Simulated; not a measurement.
# SiH3+ (singlet): one geometry, many settings at scale of all distances = 2.027

What do other methods and options give for SiH3+ (singlet) at this geometry, and how long do they take?

Program: an electronic-structure code, Gaussian basis. Level of theory: the settings change from run to run. These are calculated values, not measurements.

8 further runs of the same task are left out: 2 for a known fault of the program, 6 that didn't finish.

## 1. The system

The geometry derives from a PBE0/def2-TZVP stationary point (not a proven minimum). All distances are scaled together.

4 atoms, charge 1, spin multiplicity 1.

Atoms are counted from 1 here; the program's logs count them from 0.

No contacts short enough for the rule that draws bonds.

## 2. NEVPT4(SD)(6,5)/6-31G

Contents of in.yaml:

```yaml
crystal:
  periodic: [false, false, false]
  atoms:
    - {symbol: Si, position_ang: [0.000000, 0.000000, 0.000000]}
    - {symbol: H, position_ang: [2.983628, 0.028838, -0.000195]}
    - {symbol: H, position_ang: [-1.516789, 2.569472, -0.005888]}
    - {symbol: H, position_ang: [-1.466839, -2.598310, 0.006083]}
basis:
  gaussian: {orbitals: 6-31G}
total_charge: 1
correlation: {method: fic_nevpt4_sd, electrons: outside_noble_gas, active_space: {window: {electrons: 6, orbitals: 5}, states: [{multiplicity: 1, weights: [0.5, 1, 1, 1]}, {multiplicity: 3, weights: [1]}]}}
scf: {lower_state_search: light}
```

On the command line:

```sh
> dft run in.yaml --threads 1 --pin off --events-out ev --progress --plain --max-ram 2393MiB
```

Output (excerpt; [...] marks lines left out):

```text
Functional definition: HF
  name "HF"
  cite "Fock, Z. Phys. 61, 126 (1930) doi:10.1007/BF01340294"
  parent pbe
[...]
387 factors; integrals over basis functions are off by at most 3.8e-8 eV
[...]
mean field -7886.43658467 eV, -289.8211988678 hartree, gradient 4.8e-6 eV, S^2 0.000000; 2 other end points of the search recorded, 0 dependent functions left out; unrestricted orbitals would lower it
reference -7886.43658467 eV, -289.8211988678 hartree; 8, 8 occupied and 11, 11 virtual orbitals, 387 factors
state -7891.43610708 eV, -290.0049279277 hartree
state -7891.31108349 eV, -290.0003333954 hartree
state -7888.15642882 eV, -289.8844019746 hartree
state -7887.01901000 eV, -289.8426026042 hartree
state -7891.43610708 eV, -290.0049279277 hartree; corrected -7893.20951659 eV, -290.0700995250 hartree
state -7891.31108349 eV, -290.0003333954 hartree; corrected -7893.22113644 eV, -290.0705265466 hartree
state -7888.15642882 eV, -289.8844019746 hartree; corrected -7901.75315937 eV, -290.3840726062 hartree
state -7887.01901000 eV, -289.8426026042 hartree; corrected -7942.92935805 eV, -291.8972699975 hartree
state -7891.58113000 eV, -290.0102574217 hartree
state -7891.58113000 eV, -290.0102574217 hartree; corrected -7893.22288104 eV, -290.0705906598 hartree
WARN: the results are in doubt because a perturber of the state at -7888.15642882 eV, -289.8844019746 hartree has the amplitude 1.09; its orbitals belong in the active space
[...]
Total energy: -7906.16250960 eV, -290.5461132383 hartree
In doubt: a perturber of the state at -7888.15642882 eV, -289.8844019746 hartree has the amplitude 1.09; its orbitals belong in the active space
In doubt: a perturber of the state at -7887.01901000 eV, -289.8426026042 hartree has the amplitude 3.86; its orbitals belong in the active space
```

Run time: 0.63 s. Hardware: 1 thread of Arm Neoverse V2, shared host.

From the report: 48 determinants; active occupations (of the averaged states) 1.98, 1.27, 1.23, 0.94, 0.57. The program marks this result as in doubt; its last lines say why.

## 3. CASCI(2,3)/cc-pVDZ

Contents of in.yaml:

```yaml
crystal:
  periodic: [false, false, false]
  atoms:
    - {symbol: Si, position_ang: [0.000000, 0.000000, 0.000000]}
    - {symbol: H, position_ang: [2.983628, 0.028838, -0.000195]}
    - {symbol: H, position_ang: [-1.516789, 2.569472, -0.005888]}
    - {symbol: H, position_ang: [-1.466839, -2.598310, 0.006083]}
basis:
  gaussian: {orbitals: cc-pVDZ}
total_charge: 1
correlation: {active_space: {window: {electrons: 2, orbitals: 3}, fixed_orbitals: true}}
```

The command is unchanged.

Output:

```text
Functional definition: HF
  name "HF"
  cite "Fock, Z. Phys. 61, 126 (1930) doi:10.1007/BF01340294"
  parent pbe
  exchange = exact_x
  correlation = 0
317 factors; integrals over basis functions are off by at most 4.5e-4 eV
mean field evaluation 1: about -7886.8870 eV, gradient 5.6e0 eV
mean field evaluation 2: about -7886.8857 eV, gradient 5.6e0 eV
mean field evaluation 4: about -7887.1978 eV, gradient 7.1e-1 eV
mean field evaluation 8: about -7887.2052 eV, gradient 4.0e-4 eV
mean field evaluation 16: about -7887.2019 eV, gradient 5.4e-1 eV
mean field evaluation 32: about -7886.8116 eV, gradient 7.6e0 eV
mean field -7887.20523341 eV, -289.8494461882 hartree, gradient 2.0e-6 eV, S^2 0.000000; 4 other end points of the search recorded, 0 dependent functions left out
reference -7887.20523341 eV, -289.8494461882 hartree; 8, 8 occupied and 25, 25 virtual orbitals, 317 factors
state -7888.55671971 eV, -289.8991123934 hartree
WARN: the results are in doubt because the space or a class takes a part of the degenerate orbitals at -13.7783 eV
Total energy: -7888.55671971 eV, -289.8991123934 hartree
In doubt: the space or a class takes a part of the degenerate orbitals at -13.7783 eV
```

Wall time 0.18 s (1 thread of Arm Neoverse V2, shared host).

From the report: 5 determinants; active occupations 1.53, 0.47, 0.00. Mind the lines of doubt at the end of the log.

## 4. CCSDT on RHF/cc-pVDZ

in.yaml: that of step 3 with these lines changed.

```diff
@@ -10,2 +10,4 @@
 total_charge: 1
-correlation: {active_space: {window: {electrons: 2, orbitals: 3}, fixed_orbitals: true}}
+magnetization: {spin_polarized: false}
+correlation: {method: ccsdt, electrons: outside_noble_gas}
+accuracy: high
```

The command is unchanged.

Output (excerpt; [...] marks lines left out):

```text
Functional definition: HF
  name "HF"
  cite "Fock, Z. Phys. 61, 126 (1930) doi:10.1007/BF01340294"
  parent pbe
[...]
605 factors; integrals over basis functions are off by at most 4.6e-9 eV
[...]
mean field -7887.20519236 eV, -289.8494446794 hartree, gradient 6.5e-8 eV, S^2 0.000000; 5 other end points of the search recorded, 0 dependent functions left out; unrestricted orbitals would lower it
determinant -7887.20519236 eV, -289.8494446794 hartree, with singles and doubles -7893.82145541 eV, -290.0925878618 hartree
determinant -7884.41103709 eV, -289.7467613673 hartree, with singles and doubles -7893.26723303 eV, -290.0722205651 hartree
[...]
unrestricted determinant -7893.29982370 eV, -290.0734182503 hartree, S^2 1.9150
5 core orbitals not correlated: weight in the atoms' cores, before any rotation towards them, 1.000 or more for the frozen orbitals, at most 0.000 for the correlated occupied ones
reference -7887.20519236 eV, -289.8494446794 hartree; 3, 3 occupied and 25, 25 virtual orbitals, 605 factors
second order -4.59925735 eV of doubles, -0.00000000 eV of singles
cycle   1  -4.90798849 eV  change    -1.3e0 eV  update   2.2e-1
[...]
cycle  44  -7.86469714 eV  change  -1.3e-10 eV  update  4.4e-11
WARN: the results are in doubt because among natural orbitals full CI differs from the method by -0.112 eV
Total energy: -7895.06988949 eV, -290.1384669683 hartree
In doubt: among natural orbitals full CI differs from the method by -0.112 eV
```

It took 2.1 s on 1 thread of Arm Neoverse V2, shared host.

From the report: correlation -7.8647 eV; T1 0.075; largest double amplitude 0.50. Mind the lines of doubt at the end of the log.

## 5. MP2 on UHF/cc-pVDZ

in.yaml: that of step 4 with these lines changed.

```diff
@@ -10,4 +10,3 @@
 total_charge: 1
-magnetization: {spin_polarized: false}
-correlation: {method: ccsdt, electrons: outside_noble_gas}
-accuracy: high
+magnetization: {spin_polarized: true, initial_magnetization: 0}
+correlation: {method: mp2, electrons: outside_noble_gas}
```

Launched as before.

Output (excerpt; [...] marks lines left out):

```text
Functional definition: HF
  name "HF"
  cite "Fock, Z. Phys. 61, 126 (1930) doi:10.1007/BF01340294"
  parent pbe
[...]
317 factors; integrals over basis functions are off by at most 4.5e-4 eV
[...]
mean field -7893.29980624 eV, -290.0734176085 hartree, gradient 1.3e-6 eV, S^2 1.915045; 21 other end points of the search recorded, 0 dependent functions left out
5 core orbitals not correlated: weight in the atoms' cores, before any rotation towards them, 1.000 or more for the frozen orbitals, at most 0.000 for the correlated occupied ones
reference -7893.29980624 eV, -290.0734176085 hartree; 3, 3 occupied and 25, 25 virtual orbitals, 317 factors
second order -1.01158582 eV of doubles, -0.00000000 eV of singles
Total energy: -7894.31139206 eV, -290.1105927018 hartree
```

It took 0.66 s on 1 thread of Arm Neoverse V2, shared host.

From the report: ⟨S²⟩ of the determinant 1.915 (pure singlet: 0.00). The determinant is far from a pure spin state, so its energy mixes those of several spin states (harmless only where they are near-degenerate, as at dissociation).

## 6. CCSD(T) on RHF/cc-pVDZ

in.yaml: that of step 5 with these lines changed.

```diff
@@ -10,3 +10,4 @@
 total_charge: 1
-magnetization: {spin_polarized: true, initial_magnetization: 0}
-correlation: {method: mp2, electrons: outside_noble_gas}
+magnetization: {spin_polarized: false}
+correlation: {method: ccsd_t, electrons: outside_noble_gas}
+scf: {lower_state_search: off}
```

Same command.

Output (excerpt; [...] marks lines left out):

```text
Functional definition: HF
  name "HF"
  cite "Fock, Z. Phys. 61, 126 (1930) doi:10.1007/BF01340294"
  parent pbe
[...]
317 factors; integrals over basis functions are off by at most 4.5e-4 eV
[...]
mean field -7887.20523341 eV, -289.8494461882 hartree, gradient 2.0e-6 eV, S^2 0.000000; 0 other end points of the search recorded, 0 dependent functions left out
5 core orbitals not correlated: weight in the atoms' cores, before any rotation towards them, 1.000 or more for the frozen orbitals, at most 0.000 for the correlated occupied ones
reference -7887.20523341 eV, -289.8494461882 hartree; 3, 3 occupied and 25, 25 virtual orbitals, 317 factors
second order -4.59914624 eV of doubles, -0.00000000 eV of singles
cycle   1  -4.90794952 eV  change    -1.3e0 eV  update   2.1e-1
[...]
cycle  16  -6.62535753 eV  change    1.7e-6 eV  update   4.8e-7
perturbative correction -1.05666707 eV, -0.0388317987 hartree
WARN: these amplitudes may be one of several solutions (largest doubles amplitude 0.38, level shift 2.48 eV)
Total energy: -7894.88725802 eV, -290.1317553854 hartree
Checks for a lower state left out: stability, starts, cluster_reference, orbital_swaps, neighbouring_geometries, increment
```

Run time: 0.27 s. Hardware: 1 thread of Arm Neoverse V2, shared host.

From the report: correlation -7.6820 eV; T1 0.055; largest double amplitude 0.38. The report flags that the cluster equations may have other roots.

## 7. NEVPT4(SD)(4,5)/6-31G

in.yaml: that of step 6 with these lines changed.

```diff
@@ -8,6 +8,4 @@
 basis:
-  gaussian: {orbitals: cc-pVDZ}
+  gaussian: {orbitals: 6-31G, point_charges: [{charge: -1.00, position_ang: [6.751, 0.721, 0.184]}]}
 total_charge: 1
-magnetization: {spin_polarized: false}
-correlation: {method: ccsd_t, electrons: outside_noble_gas}
-scf: {lower_state_search: off}
+correlation: {method: fic_nevpt4_sd, electrons: valence, active_space: {window: {electrons: 4, orbitals: 5}}}
```

The command is unchanged.

Output:

```text
Functional definition: HF
  name "HF"
  cite "Fock, Z. Phys. 61, 126 (1930) doi:10.1007/BF01340294"
  parent pbe
  exchange = exact_x
  correlation = 0
236 factors; integrals over basis functions are off by at most 2.5e-4 eV
mean field evaluation 1: about -7886.1302 eV, gradient 1.4e1 eV
mean field evaluation 2: about -7886.1296 eV, gradient 1.4e1 eV
mean field evaluation 4: about -7888.8026 eV, gradient 2.7e0 eV
mean field evaluation 8: about -7888.8912 eV, gradient 1.4e-1 eV
mean field evaluation 16: about -7877.6861 eV, gradient 3.8e0 eV
mean field -7888.89198010 eV, -289.9114329856 hartree, gradient 5.4e-6 eV, S^2 0.000000; 1 other end points of the search recorded, 0 dependent functions left out; unrestricted orbitals would lower it
reference -7888.89198010 eV, -289.9114329856 hartree; 8, 8 occupied and 11, 11 virtual orbitals, 236 factors
state -7895.15304833 eV, -290.1415229993 hartree
state -7895.15304833 eV, -290.1415229993 hartree; corrected -7895.95219273 eV, -290.1708910141 hartree
Total energy: -7895.95219273 eV, -290.1708910141 hartree
```

Wall time 0.36 s (1 thread of Arm Neoverse V2, shared host).

From the report: 100 determinants; active occupations 1.29, 1.26, 0.84, 0.35, 0.25.

## 8. CASCI(2,6)/6-31G*

Contents of in.yaml:

```yaml
crystal:
  periodic: [false, false, false]
  atoms:
    - {symbol: Si, position_ang: [0.000000, 0.000000, 0.000000]}
    - {symbol: H, position_ang: [2.983628, 0.028838, -0.000195]}
    - {symbol: H, position_ang: [-1.516789, 2.569472, -0.005888]}
    - {symbol: H, position_ang: [-1.466839, -2.598310, 0.006083]}
basis:
  gaussian: {orbitals: "6-31G*"}
total_charge: 1
correlation: {active_space: {window: {electrons: 2, orbitals: 6}, fixed_orbitals: true}}
```

Launched as before.

Output:

```text
Functional definition: HF
  name "HF"
  cite "Fock, Z. Phys. 61, 126 (1930) doi:10.1007/BF01340294"
  parent pbe
  exchange = exact_x
  correlation = 0
264 factors; integrals over basis functions are off by at most 3.0e-4 eV
mean field evaluation 1: about -7886.3056 eV, gradient 4.4e0 eV
mean field evaluation 2: about -7886.3047 eV, gradient 4.4e0 eV
mean field evaluation 4: about -7886.5185 eV, gradient 6.5e-1 eV
mean field evaluation 8: about -7886.5256 eV, gradient 3.8e-6 eV
mean field evaluation 16: about -7885.0314 eV, gradient 1.5e1 eV
mean field evaluation 32: about -7882.9548 eV, gradient 1.6e1 eV
mean field -7886.52564053 eV, -289.8244716105 hartree, gradient 1.2e-6 eV, S^2 0.000000; 2 other end points of the search recorded, 0 dependent functions left out
reference -7886.52564053 eV, -289.8244716105 hartree; 8, 8 occupied and 17, 17 virtual orbitals, 264 factors
state -7888.76324811 eV, -289.9067021721 hartree
WARN: the results are in doubt because the space or a class takes a part of the degenerate orbitals at -13.6911 eV
Total energy: -7888.76324811 eV, -289.9067021721 hartree
In doubt: the space or a class takes a part of the degenerate orbitals at -13.6911 eV
```

It took 0.15 s on 1 thread of Arm Neoverse V2, shared host.

From the report: 18 determinants; active occupations 1.37, 0.62, 0.00, 0.00, 0.00, 0.00. Mind the lines of doubt at the end of the log.

## 9. MP2 on RHF/cc-pVDZ

in.yaml: that of step 8 with these lines changed.

```diff
@@ -8,4 +8,6 @@
 basis:
-  gaussian: {orbitals: "6-31G*"}
+  gaussian: {orbitals: cc-pVDZ}
 total_charge: 1
-correlation: {active_space: {window: {electrons: 2, orbitals: 6}, fixed_orbitals: true}}
+magnetization: {spin_polarized: false}
+correlation: {method: mp2, electrons: valence}
+accuracy: high
```

The command is unchanged.

Output (excerpt; [...] marks lines left out):

```text
Functional definition: HF
  name "HF"
  cite "Fock, Z. Phys. 61, 126 (1930) doi:10.1007/BF01340294"
  parent pbe
[...]
605 factors; integrals over basis functions are off by at most 4.6e-9 eV
[...]
mean field -7887.20519236 eV, -289.8494446794 hartree, gradient 6.5e-8 eV, S^2 0.000000; 4 other end points of the search recorded, 0 dependent functions left out; unrestricted orbitals would lower it
[...]
unrestricted determinant -7893.29982371 eV, -290.0734182504 hartree, S^2 1.9150
5 core orbitals not correlated: weight in the atoms' cores, before any rotation towards them, 1.000 or more for the frozen orbitals, at most 0.000 for the correlated occupied ones
reference -7887.20519236 eV, -289.8494446794 hartree; 3, 3 occupied and 25, 25 virtual orbitals, 605 factors
second order -4.59925735 eV of doubles, -0.00000000 eV of singles
WARN: the method's energy lies above the unrestricted determinant's, so it is not that of the lowest state
Total energy: -7891.80444971 eV, -290.0184642697 hartree
```

It took 0.42 s on 1 thread of Arm Neoverse V2, shared host.

The report marks this result as in doubt.

## 10. MRCISD+Q(relaxed)(4,7)/cc-pVDZ

in.yaml: that of step 9 with these lines changed.

```diff
@@ -10,4 +10,3 @@
 total_charge: 1
-magnetization: {spin_polarized: false}
-correlation: {method: mp2, electrons: valence}
+correlation: {method: fic_mrcisd_q_relaxed, electrons: outside_noble_gas, active_space: {window: {electrons: 4, orbitals: 7}}}
 accuracy: high
```

Same command.

Output (excerpt; [...] marks lines left out):

```text
Functional definition: HF
  name "HF"
  cite "Fock, Z. Phys. 61, 126 (1930) doi:10.1007/BF01340294"
  parent pbe
[...]
605 factors; integrals over basis functions are off by at most 4.6e-9 eV
[...]
mean field -7887.20519236 eV, -289.8494446794 hartree, gradient 6.5e-8 eV, S^2 0.000000; 4 other end points of the search recorded, 0 dependent functions left out; unrestricted orbitals would lower it
reference -7887.20519236 eV, -289.8494446794 hartree; 8, 8 occupied and 25, 25 virtual orbitals, 605 factors
state -7893.58388174 eV, -290.0838571907 hartree
contracted CI cycle   1: correlation 0.00000000 eV, 0.0000000000 hartree, residual 6.85e0 eV
contracted CI cycle   2: correlation -1.49983851 eV, -0.0551180487 hartree, residual 1.61e0 eV
contracted CI cycle   3: correlation -1.58100067 eV, -0.0581007030 hartree, residual 6.67e-1 eV
[...]
contracted CI cycle  14: correlation -1.59409776 eV, -0.0585820120 hartree, residual 4.52e-4 eV
contracted CI cycle  15: correlation -1.59409777 eV, -0.0585820126 hartree, residual 5.84e-4 eV
contracted CI cycle  16: correlation -1.59409778 eV, -0.0585820131 hartree, residual 3.83e-4 eV
contracted CI cycle  17: correlation -1.59409779 eV, -0.0585820132 hartree, residual 1.47e-4 eV
contracted CI cycle  18: correlation -1.59409779 eV, -0.0585820132 hartree, residual 4.94e-5 eV
contracted CI cycle  19: correlation -1.59409779 eV, -0.0585820132 hartree, residual 1.85e-5 eV
contracted CI cycle  20: correlation -1.59409779 eV, -0.0585820132 hartree, residual 6.92e-6 eV
contracted CI cycle  21: correlation -1.59409779 eV, -0.0585820132 hartree, residual 2.86e-6 eV
contracted CI cycle  22: correlation -1.59409779 eV, -0.0585820132 hartree, residual 1.15e-6 eV
state -7893.58388174 eV, -290.0838571907 hartree; corrected -7895.27847139 eV, -290.1461322117 hartree
Total energy: -7895.27847139 eV, -290.1461322117 hartree
```

It took 3.9 s on 1 thread of Arm Neoverse V2, shared host.

From the report: 225 determinants; active occupations 1.28, 1.27, 0.85, 0.30, 0.30, 0.00, 0.00.

## 11. The runs in one table

Where basis and cores are those of an earlier FCI/cc-pVDZ run (-7895.2194 eV), and the state is the same kind, the miss against it is given. † marks a result that the program doubts.

| level | correlated | functions | energy (eV) | from FCI (meV) | time |
| --- | --- | --- | --- | --- | --- |
| NEVPT4(SD)(6,5)/6-31G (mean of several states) † | outside noble gas | 19 | -7906.1625 |  | 0.63 s |
| CASCI(2,3)/cc-pVDZ † |  | 33 | -7888.5567 | 6662.6 | 0.18 s |
| CCSDT on RHF/cc-pVDZ † | outside noble gas | 33 | -7895.0699 | 149.5 | 2.1 s |
| MP2 on UHF/cc-pVDZ | outside noble gas | 33 | -7894.3114 | 908.0 | 0.66 s |
| CCSD(T) on RHF/cc-pVDZ † | outside noble gas | 33 | -7894.8873 | 332.1 | 0.27 s |
| NEVPT4(SD)(4,5)/6-31G (beside a point charge) | valence | 19 | -7895.9522 |  | 0.36 s |
| CASCI(2,6)/6-31G* † |  | 25 | -7888.7632 |  | 0.15 s |
| MP2 on RHF/cc-pVDZ † | valence | 33 | -7891.8044 | 3414.9 | 0.42 s |
| MRCISD+Q(relaxed)(4,7)/cc-pVDZ | outside noble gas | 33 | -7895.2785 | -59.1 | 3.9 s |

## 12. What came out

```
quantity                                  value
    runs                                      9
quickest            CASCI(2,6)/6-31G* †, 0.15 s
 slowest  MRCISD+Q(relaxed)(4,7)/cc-pVDZ, 3.9 s
```

What this shows: Total energies in different bases, with other cores or another treatment of relativity can't be set against each other. MRCISD+Q(relaxed)(4,7)/cc-pVDZ took 26 times as long as CASCI(2,6)/6-31G* †; the jobs differ in more than the method. Among the correlated runs with a miss given, it spans -59 to +3415 meV. Hartree-Fock, CASSCF and CASCI lack dynamic correlation by design.
